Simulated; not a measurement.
# AlNH₃ (doublet): one geometry, many settings at a displaced geometry (v1), part 2 of 2

Gaussian basis; the settings change from run to run. The steps go on from the part before.

## Step 7: CCSD(T)/cc-pVDZ

in.yaml

```yaml
crystal:
  periodic: [false, false, false]
  atoms:
    - {symbol: Al, position_ang: [0.002705, -0.099331, 0.655816]}
    - {symbol: N, position_ang: [0.001872, 0.076063, -1.118829]}
    - {symbol: H, position_ang: [0.049836, 1.304316, 1.452041]}
    - {symbol: H, position_ang: [-0.052941, 0.962109, -1.608235]}
    - {symbol: H, position_ang: [-0.095325, -0.664444, -1.851673]}
basis:
  gaussian: {orbitals: cc-pVDZ}
magnetization: {spin_polarized: true, initial_magnetization: 1}
hamiltonian: {xc: {name: PBE0}}
correlation: {method: ccsd_t, electrons: all}
scf: {lower_state_search: light}
output: {forces: true}
```

On the command line:

```
> dft run in.yaml --threads 1 --pin off --events-out ev --progress --plain --max-ram 2393MiB
```

Standard output:

```text
Functional definition: PBE0
  name "PBE0"
  cite "Adamo & Barone, J. Chem. Phys. 110, 6158 (1999) doi:10.1063/1.478522"
  cite "Perdew, Burke & Ernzerhof, Phys. Rev. Lett. 77, 3865 (1996) doi:10.1103/PhysRevLett.77.3865"
  parent pbe
  parameter a = 0.25
  parameter kappa = 0.804
  parameter beta = 0.06672455060314922
  exchange = (1 - a)*pbe_x(kappa = kappa, mu = beta*pi^2/3) + a*exact_x
  correlation = pbe_c(beta = beta)
446 factors; integrals over basis functions are off by at most 1.4e-3 eV
mean field evaluation 1: about -8123.9010 eV, gradient 3.8e1 eV
mean field evaluation 2: about -8123.9703 eV, gradient 3.8e1 eV
mean field evaluation 4: about -8129.8568 eV, gradient 7.3e0 eV
mean field evaluation 8: about -8130.2435 eV, gradient 4.5e-2 eV
mean field evaluation 16: about -8130.2435 eV, gradient 1.8e-4 eV
mean field evaluation 32: about -8105.1473 eV, gradient 1.6e1 eV
mean field -8130.24352091 eV, -298.7809385164 hartree, gradient 2.4e-6 eV, S^2 0.753148; 2 other end points of the search recorded, 0 dependent functions left out
reference -8111.61109139 eV, -298.0962093613 hartree; 12, 11 occupied and 35, 36 virtual orbitals, 446 factors
second order -6.66720920 eV of doubles, -0.20103115 eV of singles
cycle   1  -7.00485343 eV  change   -1.4e-1 eV  update   6.9e-2
cycle   2  -7.18363310 eV  change   -1.8e-1 eV  update   2.4e-2
cycle   3  -7.25022665 eV  change   -6.7e-2 eV  update   1.0e-2
cycle   4  -7.25199293 eV  change   -1.8e-3 eV  update   2.9e-3
cycle   5  -7.25193907 eV  change    5.4e-5 eV  update   1.4e-3
cycle   6  -7.25168215 eV  change    2.6e-4 eV  update   4.9e-4
cycle   7  -7.25160075 eV  change    8.1e-5 eV  update   1.8e-4
cycle   8  -7.25162149 eV  change   -2.1e-5 eV  update   7.0e-5
cycle   9  -7.25162294 eV  change   -1.4e-6 eV  update   2.7e-5
cycle  10  -7.25162311 eV  change   -1.8e-7 eV  update   1.1e-5
cycle  11  -7.25162870 eV  change   -5.6e-6 eV  update   4.6e-6
cycle  12  -7.25162783 eV  change    8.7e-7 eV  update   1.7e-6
perturbative correction -0.19625484 eV, -0.0072122323 hartree
the calculation of the forces begins
Total energy: -8119.05897406 eV, -298.3699140010 hartree
Atom 0 at     0.002705    -0.099331     0.655816 Å, force     0.015826     0.049688     0.500545 eV/Å
Atom 1 at     0.001872     0.076063    -1.118829 Å, force    -0.196931    -0.994113    -1.400700 eV/Å
Atom 2 at     0.049836     1.304316     1.452041 Å, force     0.002426    -0.103519    -0.008136 eV/Å
Atom 3 at    -0.052941     0.962109    -1.608235 Å, force     0.027431     0.455083    -0.039819 eV/Å
Atom 4 at    -0.095325    -0.664444    -1.851673 Å, force     0.151248     0.592860     0.948110 eV/Å
Dipole moment:    -0.046414    -0.072113    -0.289276 e Å
```

It took 51 s on 1 thread of Intel Xeon at 2.50GHz, shared host.

From the report: ⟨S²⟩ of the determinant 0.753 (pure doublet: 0.75); correlation -7.4479 eV; T1 0.009; largest double amplitude 0.04. The orbitals are Kohn-Sham ones, so correlation energy and T1 don't compare with those on Hartree-Fock orbitals.

## Step 8: CISD/def2-SVP

in.yaml: that of step 7 with these lines changed.

```diff
@@ -9,7 +9,6 @@
 basis:
-  gaussian: {orbitals: cc-pVDZ}
-magnetization: {spin_polarized: true, initial_magnetization: 1}
-hamiltonian: {xc: {name: PBE0}}
-correlation: {method: ccsd_t, electrons: all}
-scf: {lower_state_search: light}
+  gaussian: {orbitals: def2-SVP}
+magnetization: {spin_polarized: false, initial_magnetization: 1}
+correlation: {active_space: {ras: {orbitals: [5, 1, 35], electrons: 11, max_holes: 2, max_particles: 2}, fixed_orbitals: true}}
+scf: {lower_state_search: off}
 output: {forces: true}
```

The command is unchanged.

Standard output:

```text
Functional definition: HF
  name "HF"
  cite "Fock, Z. Phys. 61, 126 (1930) doi:10.1007/BF01340294"
  parent pbe
  exchange = exact_x
  correlation = 0
these checks for a lower state are left out or cut short: starts, cluster_reference, orbital_swaps, neighbouring_geometries, increment
457 factors; integrals over basis functions are off by at most 1.2e-3 eV
mean field evaluation 1: about -8105.6996 eV, gradient 3.2e1 eV
mean field evaluation 2: about -8105.7022 eV, gradient 3.2e1 eV
mean field evaluation 4: about -8108.5107 eV, gradient 2.2e0 eV
mean field evaluation 8: about -8108.5592 eV, gradient 9.1e-5 eV
mean field -8108.55921932 eV, -297.9840551313 hartree, gradient 3.0e-6 eV, S^2 0.750000; 0 other end points of the search recorded, 0 dependent functions left out
reference -8108.55921932 eV, -297.9840551313 hartree; 12, 11 occupied and 35, 36 virtual orbitals, 457 factors
state -8114.85682523 eV, -298.2154878796 hartree
the calculation of the forces begins
Total energy: -8114.85682523 eV, -298.2154878796 hartree
Atom 0 at     0.002705    -0.099331     0.655816 Å, force     0.033691     0.357311    -0.049171 eV/Å
Atom 1 at     0.001872     0.076063    -1.118829 Å, force    -0.281548    -1.020428    -1.223292 eV/Å
Atom 2 at     0.049836     1.304316     1.452041 Å, force    -0.007654    -0.319546    -0.106874 eV/Å
Atom 3 at    -0.052941     0.962109    -1.608235 Å, force     0.061782     0.153687     0.168401 eV/Å
Atom 4 at    -0.095325    -0.664444    -1.851673 Å, force     0.193729     0.828977     1.210935 eV/Å
Dipole moment:    -0.051075    -0.112318    -0.251258 e Å
Checks for a lower state left out: starts, cluster_reference, orbital_swaps, neighbouring_geometries, increment
```

Run time: 18 s. Hardware: 1 thread of Intel Xeon at 2.50GHz, shared host.

From the report: 80,541 determinants.

## Step 9: CASSCF(5,3)/STO-3G

in.yaml: that of step 8 with these lines changed.

```diff
@@ -9,6 +9,4 @@
 basis:
-  gaussian: {orbitals: def2-SVP}
+  gaussian: {orbitals: STO-3G}
 magnetization: {spin_polarized: false, initial_magnetization: 1}
-correlation: {active_space: {ras: {orbitals: [5, 1, 35], electrons: 11, max_holes: 2, max_particles: 2}, fixed_orbitals: true}}
-scf: {lower_state_search: off}
-output: {forces: true}
+correlation: {active_space: {window: {electrons: 5, orbitals: 3}}}
```

Same command.

Standard output:

```text
Functional definition: HF
  name "HF"
  cite "Fock, Z. Phys. 61, 126 (1930) doi:10.1007/BF01340294"
  parent pbe
  exchange = exact_x
  correlation = 0
198 factors; integrals over basis functions are off by at most 7.6e-5 eV
mean field evaluation 1: about -8010.3713 eV, gradient 1.9e1 eV
mean field evaluation 2: about -8010.4076 eV, gradient 1.9e1 eV
mean field evaluation 4: about -8012.1104 eV, gradient 1.3e0 eV
mean field evaluation 8: about -8012.1447 eV, gradient 1.5e-5 eV
mean field -8012.14469811 eV, -294.4408868289 hartree, gradient 2.8e-6 eV, S^2 0.750000; 0 other end points of the search recorded, 0 dependent functions left out
reference -8012.14469811 eV, -294.4408868289 hartree; 12, 11 occupied and 5, 6 virtual orbitals, 198 factors
state -8012.14469811 eV, -294.4408868289 hartree
Total energy: -8012.14469811 eV, -294.4408868289 hartree
```

It took 0.74 s on 1 thread of Intel Xeon at 2.50GHz, shared host.

From the report: 3 determinants; active occupations 2.00, 2.00, 1.00. With so small a space the active step adds no correlation: the energy is the mean field's.

## Step 10: BCCD(T) on ROHF/6-31G*

in.yaml: that of step 9 with these lines changed.

```diff
@@ -9,4 +9,5 @@
 basis:
-  gaussian: {orbitals: STO-3G}
+  gaussian: {orbitals: "6-31G*"}
 magnetization: {spin_polarized: false, initial_magnetization: 1}
-correlation: {active_space: {window: {electrons: 5, orbitals: 3}}}
+correlation: {method: bccd_t, electrons: all}
+scf: {omitted_lower_state_checks: [cluster_reference]}
```

Launched as before.

Standard output:

```text
Functional definition: HF
  name "HF"
  cite "Fock, Z. Phys. 61, 126 (1930) doi:10.1007/BF01340294"
  parent pbe
  exchange = exact_x
  correlation = 0
these checks for a lower state are left out or cut short: cluster_reference
397 factors; integrals over basis functions are off by at most 8.0e-4 eV
mean field evaluation 1: about -8108.4596 eV, gradient 3.2e1 eV
mean field evaluation 2: about -8108.4770 eV, gradient 3.2e1 eV
mean field evaluation 4: about -8111.2106 eV, gradient 2.2e0 eV
mean field evaluation 8: about -8111.2621 eV, gradient 9.1e-2 eV
mean field -8111.26218320 eV, -298.0833872218 hartree, gradient 3.6e-6 eV, S^2 0.750000; 0 other end points of the search recorded, 0 dependent functions left out
reference -8111.26218320 eV, -298.0833872218 hartree; 12, 11 occupied and 28, 29 virtual orbitals, 397 factors
second order -6.01578114 eV of doubles, -0.01342226 eV of singles
cycle   1  -6.33792176 eV  change   -3.1e-1 eV  update   6.9e-2
cycle   2  -6.53630155 eV  change   -2.0e-1 eV  update   2.6e-2
cycle   3  -6.59283694 eV  change   -5.7e-2 eV  update   1.6e-2
cycle   4  -6.58410255 eV  change    8.7e-3 eV  update   6.1e-3
cycle   5  -6.58129220 eV  change    2.8e-3 eV  update   3.2e-3
cycle   6  -6.58091813 eV  change    3.7e-4 eV  update   1.2e-3
cycle   7  -6.58105928 eV  change   -1.4e-4 eV  update   4.2e-4
cycle   8  -6.58112696 eV  change   -6.8e-5 eV  update   1.7e-4
cycle   9  -6.58119617 eV  change   -6.9e-5 eV  update   5.8e-5
cycle  10  -6.58119125 eV  change    4.9e-6 eV  update   2.3e-5
perturbative correction -0.16402773 eV, -0.0060279080 hartree
Total energy: -8118.00740219 eV, -298.3312694473 hartree
Checks for a lower state left out: cluster_reference
```

It took 9.5 s on 1 thread of Intel Xeon at 2.50GHz, shared host.

From the report: correlation -6.7452 eV; largest double amplitude 0.04.

## Step 11: The runs in one table

Where basis and cores are those of an earlier UCCSDT(Q)/cc-pVDZ run (-8118.8817 eV), and the state is the same kind, the miss against it is given.

```tsv
level	correlated	functions	energy (eV)	from UCCSDT(Q) (meV)	time
BCCD on UHF/STO-3G	outside noble gas	17	-8014.6057		1.1 s
CCSD(T) on ROHF/cc-pVDZ	outside noble gas	47	-8118.8460	35.7	13 s
NEVPT2(5,8)/STO-3G	all	17	-8014.2937		8.1 s
MP2 on ROHF/def2-SVP	outside noble gas	47	-8114.7142		8.6 s
CCSD on UHF/STO-3G	all	17	-8014.8051		1.2 s
CCSD(T)/cc-pVDZ (on PBE0 orbitals)	all	47	-8119.0590		51 s
CISD/def2-SVP	outside noble gas	47	-8114.8568		18 s
CASSCF(5,3)/STO-3G		17	-8012.1447		0.74 s
BCCD(T) on ROHF/6-31G*	all	40	-8118.0074		9.5 s
```

## Step 12: Outcome

The summary covers parts 1 to 2.

| quantity | value |
| --- | --- |
| runs | 9 |
| quickest | CASSCF(5,3)/STO-3G, 0.74 s |
| slowest | CCSD(T)/cc-pVDZ (on PBE0 orbitals), 51 s |

In words: Total energies in different bases, with other cores or another treatment of relativity can't be set against each other. CCSD(T)/cc-pVDZ (on PBE0 orbitals) took 69 times as long as CASSCF(5,3)/STO-3G; the jobs differ in more than the method.
